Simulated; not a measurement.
With r²SCAN in a plane-wave PAW code, BiClO in the tetragonal phase (P4/nmm; Bi on 2c, Cl on 2c, O on 2a) relaxes to a = 3.894 Å, c = 7.579 Å. O has 4 nearest neighbours from 2.32 Å (tetrahedral). Against the elements it lies at -1365 meV/atom, with no fitted shifts.

The Kohn–Sham gap is 2.99 eV (indirect). The valence maximum lies on the Z–R line, 83 % of the way from Z and the conduction minimum at Z.

Measured, for comparison: gap (eV) 3.32 [optical gap; temperature not stated; as given in Zhao Ran, Xinjiang Wang, Yuwei Li et al., npj Computational Materials (2018), arXiv:1808.07618] against 2.99 (no spin–orbit coupling); ΔH_f (eV/atom) -1.27 [room temperature; 298 K; as given in CRC Handbook of Chemistry and Physics, Standard Thermodynamic Properties of Chemical Substances] against -1.36. The calculation is for a static lattice.

The workflow started from a Materials Project entry (that database holds measured and hypothetical structures alike); the Crystallography Open Database files this formula in space group No. 129, but the cells were not matched. Its standing as an ambient phase is unchecked. The cell was relaxed with r²SCAN under the symmetry of its start; its stability against distortions is not shown here. A crystal of weakly bound layers computed without a dispersion correction: the cell and the soft elastic constants depend strongly on that. The references are the lowest solids computed at this level, not always the standard phases (solids in place of the gases). Spin–orbit coupling is left out wherever it is not named.

Potentials: the later of the program's two PAW sets.
